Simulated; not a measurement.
**BH3 (triplet): wB97M-V, B2PLYP, RPA-PBE over vertical spin and charge gaps and displaced geometries, cc-pVDZ**

How well do these functionals follow the top wave-function level for BH3 (triplet) over vertical spin and charge gaps and displaced geometries?

The runs use an electronic-structure code, Gaussian basis; cc-pVDZ, all electrons in the functionals, frozen cores in the correlation of double hybrids and RPA.

To be run: wB97M-V, B2PLYP, RPA-PBE, at charge 0, triplet; charge 0, singlet; charge 0, quintet; charge 1, doublet; charge 1, quartet; displaced geometry v1; displaced geometry v2.

29 further runs of the same task are left out: 6 for a known fault of the program, 9 that didn't finish, 14 set aside as unsound or not needed.

## Step 1: What is computed

The geometry is a PBE0/def2-TZVP stationary point (not a proven minimum).

4 atoms, charge 0, spin multiplicity 3.

Atoms are counted from 1 here; the program's logs count them from 0.

Bond lengths: B1–H2 1.281 Å, B1–H3 1.186 Å, B1–H4 1.281 Å. Angles: H2–B1–H3 117.7°, H2–B1–H4 49.8°, H3–B1–H4 117.7°.

No dispersion term is added; wB97M-V holds VV10 nonlocal correlation.

The geometry shown and the zero of energy belong to the point charge 0, triplet. The yardstick, FCI, and other wave-function levels (R restricted, U unrestricted, valence and pair active spaces) come from earlier runs.

## Step 2: wB97M-V, charge 0, triplet

in.yaml

```yaml
crystal:
  periodic: [false, false, false]
  atoms:
    - {symbol: B, position_ang: [-0.114887, 0.000009, 0.089052]}
    - {symbol: H, position_ang: [0.311423, 0.539087, -0.991887]}
    - {symbol: H, position_ang: [0.609492, -0.000048, 1.028622]}
    - {symbol: H, position_ang: [0.311340, -0.539134, -0.991888]}
basis:
  gaussian: {orbitals: cc-pVDZ}
magnetization: {spin_polarized: true, initial_magnetization: 2}
hamiltonian: {xc: {name: wB97M-V}}
output: {orbitals: {seedname: orbitals}}
```

Launch:

```sh
$ dft run in.yaml --threads 1 --pin off --events-out ev --progress --plain --max-ram 2393MiB
```

The program printed, shortened:

```text
Functional definition: wB97M-V
  name "wB97M-V"
  cite "Mardirossian & Head-Gordon, J. Chem. Phys. 144, 214110 (2016) doi:10.1063/1.4952647"
  cite "Becke, J. Chem. Phys. 107, 8554 (1997) doi:10.1063/1.475007"
  cite "Vydrov & Van Voorhis, J. Chem. Phys. 133, 244103 (2010) doi:10.1063/1.3521275"
  # Of w^i u^j: cxij and so on, Table III.
[...]
  gx(w, u) = 1 - cx + cx01*u + cx10*w
  gss(w, u) = css00 + css04*u^4 + css10*w + css20*w^2 + css43*w^4*u^3
  gos(w, u) = cos00 + cos10*w + (cos20 + cos21*u)*w^2 + (cos60 + cos61*u)*w^6
[...]
      + integral(e_c_pw_mod_opposite_spin*gos(b97_w_opposite, b97_u_opposite)) + vv10(b, c)
328 factors; their error is unknown
106 factors; integrals over basis functions are off by at most 2.6e-6 eV
[...]
mean field -719.16091503 eV, -26.4286761625 hartree, gradient 3.9e-5 eV, S^2 2.001635; 0 other end points of the search recorded, 0 dependent functions left out
reference -719.16094320 eV, -26.4286771980 hartree; 5, 3 occupied and 24, 26 virtual orbitals, 328 factors
Total energy: -719.16094320 eV, -26.4286771980 hartree
```

It took 1.8 s on 1 thread of Intel Xeon Platinum 8259CL at 2.50GHz, shared host.

From the report: ⟨S²⟩ of the determinant 2.002 (pure triplet: 2.00).

## Step 3: wB97M-V, charge 0, singlet

in.yaml, as its differences from that of step 2:

```diff
@@ -9,4 +9,4 @@
   gaussian: {orbitals: cc-pVDZ}
-magnetization: {spin_polarized: true, initial_magnetization: 2}
+magnetization: {spin_polarized: true, initial_magnetization: 0}
 hamiltonian: {xc: {name: wB97M-V}}
-output: {orbitals: {seedname: orbitals}}
+output: {forces: true, orbitals: {seedname: orbitals}}
```

The command is unchanged.

The program printed, shortened:

```text
Functional definition: wB97M-V
  name "wB97M-V"
  cite "Mardirossian & Head-Gordon, J. Chem. Phys. 144, 214110 (2016) doi:10.1063/1.4952647"
  cite "Becke, J. Chem. Phys. 107, 8554 (1997) doi:10.1063/1.475007"
  cite "Vydrov & Van Voorhis, J. Chem. Phys. 133, 244103 (2010) doi:10.1063/1.3521275"
  # Of w^i u^j: cxij and so on, Table III.
[...]
  gx(w, u) = 1 - cx + cx01*u + cx10*w
  gss(w, u) = css00 + css04*u^4 + css10*w + css20*w^2 + css43*w^4*u^3
  gos(w, u) = cos00 + cos10*w + (cos20 + cos21*u)*w^2 + (cos60 + cos61*u)*w^6
[...]
      + integral(e_c_pw_mod_opposite_spin*gos(b97_w_opposite, b97_u_opposite)) + vv10(b, c)
261 factors; integrals over basis functions are off by at most 1.3e-3 eV
106 factors; integrals over basis functions are off by at most 2.6e-6 eV
[...]
mean field -718.96429899 eV, -26.4214506562 hartree, gradient 3.0e-5 eV, S^2 0.517153; 6 other end points of the search recorded, 0 dependent functions left out
[...]
reference -718.96432809 eV, -26.4214517259 hartree; 4, 4 occupied and 25, 25 virtual orbitals, 261 factors
Total energy: -718.96432809 eV, -26.4214517259 hartree
Atom 0 at    -0.114887     0.000009     0.089052 Å, force     2.909333    -0.000222    -2.868221 eV/Å
Atom 1 at     0.311423     0.539087    -0.991887 Å, force    -1.039077     2.447700     1.025656 eV/Å
Atom 2 at     0.609492    -0.000048     1.028622 Å, force    -0.830805     0.000063     0.816912 eV/Å
Atom 3 at     0.311340    -0.539134    -0.991888 Å, force    -1.039451    -2.447541     1.025653 eV/Å
Dipole moment:    -0.074423     0.000006    -0.112796 e Å
```

Run time: 4.2 s. Hardware: 1 thread of Intel Xeon Platinum 8259CL at 2.50GHz, shared host.

From the report: ⟨S²⟩ of the determinant 0.517 (pure singlet: 0.00). The determinant is far from a pure spin state, so its energy mixes those of several spin states (harmless only where they are near-degenerate, as at dissociation).

From charge 0, triplet: +4.5 kcal/mol.

## Step 4: wB97M-V, charge 0, quintet

in.yaml, as its differences from that of step 3:

```diff
@@ -9,3 +9,3 @@
   gaussian: {orbitals: cc-pVDZ}
-magnetization: {spin_polarized: true, initial_magnetization: 0}
+magnetization: {spin_polarized: true, initial_magnetization: 4}
 hamiltonian: {xc: {name: wB97M-V}}
```

Same command.

The program printed, shortened:

```text
Functional definition: wB97M-V
  name "wB97M-V"
  cite "Mardirossian & Head-Gordon, J. Chem. Phys. 144, 214110 (2016) doi:10.1063/1.4952647"
  cite "Becke, J. Chem. Phys. 107, 8554 (1997) doi:10.1063/1.475007"
  cite "Vydrov & Van Voorhis, J. Chem. Phys. 133, 244103 (2010) doi:10.1063/1.3521275"
  # Of w^i u^j: cxij and so on, Table III.
[...]
  gx(w, u) = 1 - cx + cx01*u + cx10*w
  gss(w, u) = css00 + css04*u^4 + css10*w + css20*w^2 + css43*w^4*u^3
  gos(w, u) = cos00 + cos10*w + (cos20 + cos21*u)*w^2 + (cos60 + cos61*u)*w^6
[...]
      + integral(e_c_pw_mod_opposite_spin*gos(b97_w_opposite, b97_u_opposite)) + vv10(b, c)
261 factors; integrals over basis functions are off by at most 1.3e-3 eV
106 factors; integrals over basis functions are off by at most 2.6e-6 eV
[...]
a density is far from that of the atoms, so the factors are made again for it
290 factors; integrals over basis functions are off by at most 1.1e-3 eV
108 factors; integrals over basis functions are off by at most 2.2e-6 eV
mean field -708.42157011 eV, -26.0340125161 hartree, gradient 2.2e-5 eV, S^2 6.000552; 0 other end points of the search recorded, 0 dependent functions left out
[...]
reference -708.42159801 eV, -26.0340135413 hartree; 6, 2 occupied and 23, 27 virtual orbitals, 290 factors
Total energy: -708.42159801 eV, -26.0340135413 hartree
Atom 0 at    -0.114887     0.000009     0.089052 Å, force    -5.682906     0.000439    -0.572689 eV/Å
Atom 1 at     0.311423     0.539087    -0.991887 Å, force     0.837924     1.111430    -2.581134 eV/Å
Atom 2 at     0.609492    -0.000048     1.028622 Å, force     4.007231    -0.000314     5.734959 eV/Å
Atom 3 at     0.311340    -0.539134    -0.991888 Å, force     0.837752    -1.111556    -2.581136 eV/Å
Dipole moment:     0.178552    -0.000014     0.185624 e Å
```

Wall time 4 s (1 thread of Intel Xeon Platinum 8259CL at 2.50GHz, shared host).

From the report: ⟨S²⟩ of the determinant 6.001 (pure quintet: 6.00).

From charge 0, triplet: +247.7 kcal/mol.

## Step 5: wB97M-V, charge 1, doublet

in.yaml, as its differences from that of step 4:

```diff
@@ -9,3 +9,4 @@
   gaussian: {orbitals: cc-pVDZ}
-magnetization: {spin_polarized: true, initial_magnetization: 4}
+total_charge: 1
+magnetization: {spin_polarized: true, initial_magnetization: 1}
 hamiltonian: {xc: {name: wB97M-V}}
```

The command is unchanged.

The program printed, shortened:

```text
Functional definition: wB97M-V
  name "wB97M-V"
  cite "Mardirossian & Head-Gordon, J. Chem. Phys. 144, 214110 (2016) doi:10.1063/1.4952647"
  cite "Becke, J. Chem. Phys. 107, 8554 (1997) doi:10.1063/1.475007"
  cite "Vydrov & Van Voorhis, J. Chem. Phys. 133, 244103 (2010) doi:10.1063/1.3521275"
  # Of w^i u^j: cxij and so on, Table III.
[...]
  gx(w, u) = 1 - cx + cx01*u + cx10*w
  gss(w, u) = css00 + css04*u^4 + css10*w + css20*w^2 + css43*w^4*u^3
  gos(w, u) = cos00 + cos10*w + (cos20 + cos21*u)*w^2 + (cos60 + cos61*u)*w^6
[...]
      + integral(e_c_pw_mod_opposite_spin*gos(b97_w_opposite, b97_u_opposite)) + vv10(b, c)
261 factors; integrals over basis functions are off by at most 1.3e-3 eV
106 factors; integrals over basis functions are off by at most 2.6e-6 eV
[...]
mean field -709.93049344 eV, -26.0894644258 hartree, gradient 7.2e-6 eV, S^2 0.751712; 1 other end points of the search recorded, 0 dependent functions left out
[...]
reference -709.93052188 eV, -26.0894654709 hartree; 4, 3 occupied and 25, 26 virtual orbitals, 261 factors
Total energy: -709.93052188 eV, -26.0894654709 hartree
Atom 0 at    -0.114887     0.000009     0.089052 Å, force     2.831864    -0.000218    -0.596248 eV/Å
Atom 1 at     0.311423     0.539087    -0.991887 Å, force    -0.803721     0.839886    -0.260759 eV/Å
Atom 2 at     0.609492    -0.000048     1.028622 Å, force    -1.224292     0.000094     1.117768 eV/Å
Atom 3 at     0.311340    -0.539134    -0.991888 Å, force    -0.803851    -0.839761    -0.260761 eV/Å
Dipole moment:    -0.168479     0.000013    -0.236389 e Å
```

It took 1.9 s on 1 thread of Intel Xeon Platinum 8259CL at 2.50GHz, shared host.

From the report: ⟨S²⟩ of the determinant 0.752 (pure doublet: 0.75).

From charge 0, triplet: +212.9 kcal/mol.

## Step 6: wB97M-V, charge 1, quartet

in.yaml, as its differences from that of step 5:

```diff
@@ -10,3 +10,3 @@
 total_charge: 1
-magnetization: {spin_polarized: true, initial_magnetization: 1}
+magnetization: {spin_polarized: true, initial_magnetization: 3}
 hamiltonian: {xc: {name: wB97M-V}}
```

Same command.

The program printed, shortened:

```text
Functional definition: wB97M-V
  name "wB97M-V"
  cite "Mardirossian & Head-Gordon, J. Chem. Phys. 144, 214110 (2016) doi:10.1063/1.4952647"
  cite "Becke, J. Chem. Phys. 107, 8554 (1997) doi:10.1063/1.475007"
  cite "Vydrov & Van Voorhis, J. Chem. Phys. 133, 244103 (2010) doi:10.1063/1.3521275"
  # Of w^i u^j: cxij and so on, Table III.
[...]
  gx(w, u) = 1 - cx + cx01*u + cx10*w
  gss(w, u) = css00 + css04*u^4 + css10*w + css20*w^2 + css43*w^4*u^3
  gos(w, u) = cos00 + cos10*w + (cos20 + cos21*u)*w^2 + (cos60 + cos61*u)*w^6
[...]
      + integral(e_c_pw_mod_opposite_spin*gos(b97_w_opposite, b97_u_opposite)) + vv10(b, c)
261 factors; integrals over basis functions are off by at most 1.3e-3 eV
106 factors; integrals over basis functions are off by at most 2.6e-6 eV
[...]
mean field -705.21312581 eV, -25.9161043629 hartree, gradient 4.8e-5 eV, S^2 3.750652; 0 other end points of the search recorded, 0 dependent functions left out
[...]
reference -705.21315344 eV, -25.9161053783 hartree; 5, 2 occupied and 24, 27 virtual orbitals, 261 factors
Total energy: -705.21315344 eV, -25.9161053783 hartree
Atom 0 at    -0.114887     0.000009     0.089052 Å, force    -5.085652     0.000396    -4.097007 eV/Å
Atom 1 at     0.311423     0.539087    -0.991887 Å, force     0.508515     1.514573     0.409089 eV/Å
Atom 2 at     0.609492    -0.000048     1.028622 Å, force     4.068856    -0.000317     3.278831 eV/Å
Atom 3 at     0.311340    -0.539134    -0.991888 Å, force     0.508281    -1.514652     0.409087 eV/Å
Dipole moment:     0.357966    -0.000028     0.038244 e Å
```

It took 1.9 s on 1 thread of Intel Xeon Platinum 8259CL at 2.50GHz, shared host.

From the report: ⟨S²⟩ of the determinant 3.751 (pure quartet: 3.75).

From charge 0, triplet: +321.6 kcal/mol.

## Step 7: wB97M-V, displaced geometry v1

in.yaml

```yaml
crystal:
  periodic: [false, false, false]
  atoms:
    - {symbol: B, position_ang: [-0.114206, -0.000529, 0.095527]}
    - {symbol: H, position_ang: [0.311271, 0.522407, -0.996565]}
    - {symbol: H, position_ang: [0.657304, 0.042583, 0.981331]}
    - {symbol: H, position_ang: [0.256375, -0.559318, -1.009377]}
basis:
  gaussian: {orbitals: cc-pVDZ}
magnetization: {spin_polarized: true, initial_magnetization: 2}
hamiltonian: {xc: {name: wB97M-V}}
output: {orbitals: {seedname: orbitals}}
```

Same command.

The program printed, shortened:

```text
Functional definition: wB97M-V
  name "wB97M-V"
  cite "Mardirossian & Head-Gordon, J. Chem. Phys. 144, 214110 (2016) doi:10.1063/1.4952647"
  cite "Becke, J. Chem. Phys. 107, 8554 (1997) doi:10.1063/1.475007"
  cite "Vydrov & Van Voorhis, J. Chem. Phys. 133, 244103 (2010) doi:10.1063/1.3521275"
  # Of w^i u^j: cxij and so on, Table III.
[...]
  gx(w, u) = 1 - cx + cx01*u + cx10*w
  gss(w, u) = css00 + css04*u^4 + css10*w + css20*w^2 + css43*w^4*u^3
  gos(w, u) = cos00 + cos10*w + (cos20 + cos21*u)*w^2 + (cos60 + cos61*u)*w^6
[...]
      + integral(e_c_pw_mod_opposite_spin*gos(b97_w_opposite, b97_u_opposite)) + vv10(b, c)
328 factors; their error is unknown
106 factors; integrals over basis functions are off by at most 2.8e-6 eV
[...]
mean field -719.15225610 eV, -26.4283579527 hartree, gradient 7.0e-5 eV, S^2 2.001599; 0 other end points of the search recorded, 0 dependent functions left out
reference -719.15228424 eV, -26.4283589869 hartree; 5, 3 occupied and 24, 26 virtual orbitals, 328 factors
Total energy: -719.15228424 eV, -26.4283589869 hartree
```

Run time: 1.6 s. Hardware: 1 thread of Intel Xeon Platinum 8259CL at 2.50GHz, shared host.

From the report: ⟨S²⟩ of the determinant 2.002 (pure triplet: 2.00).

From charge 0, triplet: +0.2 kcal/mol.

## Step 8: wB97M-V, displaced geometry v2

in.yaml

```yaml
crystal:
  periodic: [false, false, false]
  atoms:
    - {symbol: B, position_ang: [-0.096070, 0.006930, 0.086383]}
    - {symbol: H, position_ang: [0.165366, 0.554382, -0.982963]}
    - {symbol: H, position_ang: [0.540055, -0.017176, 1.029366]}
    - {symbol: H, position_ang: [0.325012, -0.611533, -0.972930]}
basis:
  gaussian: {orbitals: cc-pVDZ}
magnetization: {spin_polarized: true, initial_magnetization: 2}
hamiltonian: {xc: {name: wB97M-V}}
output: {orbitals: {seedname: orbitals}}
```

Launched as before.

The program printed, shortened:

```text
Functional definition: wB97M-V
  name "wB97M-V"
  cite "Mardirossian & Head-Gordon, J. Chem. Phys. 144, 214110 (2016) doi:10.1063/1.4952647"
  cite "Becke, J. Chem. Phys. 107, 8554 (1997) doi:10.1063/1.475007"
  cite "Vydrov & Van Voorhis, J. Chem. Phys. 133, 244103 (2010) doi:10.1063/1.3521275"
  # Of w^i u^j: cxij and so on, Table III.
[...]
  gx(w, u) = 1 - cx + cx01*u + cx10*w
  gss(w, u) = css00 + css04*u^4 + css10*w + css20*w^2 + css43*w^4*u^3
  gos(w, u) = cos00 + cos10*w + (cos20 + cos21*u)*w^2 + (cos60 + cos61*u)*w^6
[...]
      + integral(e_c_pw_mod_opposite_spin*gos(b97_w_opposite, b97_u_opposite)) + vv10(b, c)
328 factors; their error is unknown
106 factors; integrals over basis functions are off by at most 3.2e-6 eV
[...]
mean field -719.07737150 eV, -26.4256059945 hartree, gradient 5.9e-5 eV, S^2 2.001824; 0 other end points of the search recorded, 0 dependent functions left out
reference -719.07739996 eV, -26.4256070405 hartree; 5, 3 occupied and 24, 26 virtual orbitals, 328 factors
Total energy: -719.07739996 eV, -26.4256070405 hartree
```

It took 1.6 s on 1 thread of Intel Xeon Platinum 8259CL at 2.50GHz, shared host.

From the report: ⟨S²⟩ of the determinant 2.002 (pure triplet: 2.00).

From charge 0, triplet: +1.9 kcal/mol.

## Step 9: B2PLYP, charge 0, triplet

in.yaml

```yaml
crystal:
  periodic: [false, false, false]
  atoms:
    - {symbol: B, position_ang: [-0.114887, 0.000009, 0.089052]}
    - {symbol: H, position_ang: [0.311423, 0.539087, -0.991887]}
    - {symbol: H, position_ang: [0.609492, -0.000048, 1.028622]}
    - {symbol: H, position_ang: [0.311340, -0.539134, -0.991888]}
basis:
  gaussian: {orbitals: cc-pVDZ}
magnetization: {spin_polarized: true, initial_magnetization: 2}
hamiltonian: {xc: {name: B2PLYP}}
correlation: {electrons: outside_noble_gas}
```

Same command.

The program printed, shortened:

```text
Functional definition: B2PLYP
  name "B2PLYP"
  cite "Grimme, J. Chem. Phys. 124, 034108 (2006) doi:10.1063/1.2148954"
  cite "Becke, Phys. Rev. A 38, 3098 (1988) doi:10.1103/PhysRevA.38.3098"
  cite "Lee, Yang & Parr, Phys. Rev. B 37, 785 (1988) doi:10.1103/PhysRevB.37.785"
[...]
261 factors; integrals over basis functions are off by at most 1.3e-3 eV
[...]
mean field -718.20934755 eV, -26.3937067027 hartree, gradient 3.4e-6 eV, S^2 2.003349; 0 other end points of the search recorded, 0 dependent functions left out
1 core orbitals not correlated: weight in the atoms' cores, before any rotation towards them, 1.000 or more for the frozen orbitals, at most 0.000 for the correlated occupied ones
reference -718.20945921 eV, -26.3937108060 hartree; 4, 2 occupied and 24, 26 virtual orbitals, 261 factors
second order -2.83409221 eV of doubles, -0.00000000 eV of singles
Total energy: -718.97466411 eV, -26.4218315674 hartree
```

Run time: 0.54 s. Hardware: 1 thread of Intel Xeon Platinum 8259CL at 2.50GHz, shared host.

From the report: ⟨S²⟩ of the determinant 2.003 (pure triplet: 2.00).

## Step 10: B2PLYP, charge 0, singlet

in.yaml, as its differences from that of step 9:

```diff
@@ -9,3 +9,3 @@
   gaussian: {orbitals: cc-pVDZ}
-magnetization: {spin_polarized: true, initial_magnetization: 2}
+magnetization: {spin_polarized: true, initial_magnetization: 0}
 hamiltonian: {xc: {name: B2PLYP}}
```

The command is unchanged.

The program printed, shortened:

```text
Functional definition: B2PLYP
  name "B2PLYP"
  cite "Grimme, J. Chem. Phys. 124, 034108 (2006) doi:10.1063/1.2148954"
  cite "Becke, Phys. Rev. A 38, 3098 (1988) doi:10.1103/PhysRevA.38.3098"
  cite "Lee, Yang & Parr, Phys. Rev. B 37, 785 (1988) doi:10.1103/PhysRevB.37.785"
[...]
261 factors; integrals over basis functions are off by at most 1.3e-3 eV
[...]
mean field -717.93392264 eV, -26.3835850241 hartree, gradient 2.7e-6 eV, S^2 0.722676; 5 other end points of the search recorded, 0 dependent functions left out
1 core orbitals not correlated: weight in the atoms' cores, before any rotation towards them, 1.000 or more for the frozen orbitals, at most 0.000 for the correlated occupied ones
reference -717.93403208 eV, -26.3835890458 hartree; 3, 3 occupied and 25, 25 virtual orbitals, 261 factors
second order -3.20271911 eV of doubles, -0.00000000 eV of singles
Total energy: -718.79876624 eV, -26.4153674400 hartree
```

It took 1.6 s on 1 thread of Intel Xeon Platinum 8259CL at 2.50GHz, shared host.

From the report: ⟨S²⟩ of the determinant 0.723 (pure singlet: 0.00). The determinant is far from a pure spin state, so its energy mixes those of several spin states (harmless only where they are near-degenerate, as at dissociation).

From charge 0, triplet: +4.1 kcal/mol.

## Step 11: B2PLYP, charge 0, quintet

in.yaml, as its differences from that of step 10:

```diff
@@ -9,3 +9,3 @@
   gaussian: {orbitals: cc-pVDZ}
-magnetization: {spin_polarized: true, initial_magnetization: 0}
+magnetization: {spin_polarized: true, initial_magnetization: 4}
 hamiltonian: {xc: {name: B2PLYP}}
```

Same command.

The program printed, shortened:

```text
Functional definition: B2PLYP
  name "B2PLYP"
  cite "Grimme, J. Chem. Phys. 124, 034108 (2006) doi:10.1063/1.2148954"
  cite "Becke, Phys. Rev. A 38, 3098 (1988) doi:10.1103/PhysRevA.38.3098"
  cite "Lee, Yang & Parr, Phys. Rev. B 37, 785 (1988) doi:10.1103/PhysRevB.37.785"
[...]
261 factors; integrals over basis functions are off by at most 1.3e-3 eV
[...]
a density is far from that of the atoms, so the factors are made again for it
286 factors; integrals over basis functions are off by at most 1.2e-3 eV
[...]
mean field -707.57559963 eV, -26.0029236745 hartree, gradient 2.2e-6 eV, S^2 6.001676; 8 other end points of the search recorded, 0 dependent functions left out
1 core orbitals not correlated: weight in the atoms' cores, before any rotation towards them, 1.000 or more for the frozen orbitals, at most 0.000 for the correlated occupied ones
reference -707.57571475 eV, -26.0029279051 hartree; 5, 1 occupied and 23, 27 virtual orbitals, 286 factors
second order -2.44835241 eV of doubles, -0.00000000 eV of singles
Total energy: -708.23676990 eV, -26.0272212339 hartree
```

Run time: 4.9 s. Hardware: 1 thread of Intel Xeon Platinum 8259CL at 2.50GHz, shared host.

From the report: ⟨S²⟩ of the determinant 6.002 (pure quintet: 6.00).

From charge 0, triplet: +247.6 kcal/mol.

## Step 12: B2PLYP, charge 1, doublet

in.yaml, as its differences from that of step 11:

```diff
@@ -9,3 +9,4 @@
   gaussian: {orbitals: cc-pVDZ}
-magnetization: {spin_polarized: true, initial_magnetization: 4}
+total_charge: 1
+magnetization: {spin_polarized: true, initial_magnetization: 1}
 hamiltonian: {xc: {name: B2PLYP}}
```

Launched as before.

The program printed, shortened:

```text
Functional definition: B2PLYP
  name "B2PLYP"
  cite "Grimme, J. Chem. Phys. 124, 034108 (2006) doi:10.1063/1.2148954"
  cite "Becke, Phys. Rev. A 38, 3098 (1988) doi:10.1103/PhysRevA.38.3098"
  cite "Lee, Yang & Parr, Phys. Rev. B 37, 785 (1988) doi:10.1103/PhysRevB.37.785"
[...]
261 factors; integrals over basis functions are off by at most 1.3e-3 eV
[...]
mean field -709.04306960 eV, -26.0568522010 hartree, gradient 1.6e-6 eV, S^2 0.756516; 2 other end points of the search recorded, 0 dependent functions left out
1 core orbitals not correlated: weight in the atoms' cores, before any rotation towards them, 1.000 or more for the frozen orbitals, at most 0.000 for the correlated occupied ones
reference -709.04317648 eV, -26.0568561291 hartree; 3, 2 occupied and 25, 26 virtual orbitals, 261 factors
second order -2.43308238 eV of doubles, -0.00000000 eV of singles
Total energy: -709.70010873 eV, -26.0809979437 hartree
```

Run time: 0.69 s. Hardware: 1 thread of Intel Xeon Platinum 8259CL at 2.50GHz, shared host.

From the report: ⟨S²⟩ of the determinant 0.757 (pure doublet: 0.75).

From charge 0, triplet: +213.9 kcal/mol.

[end of part 1 of 2]
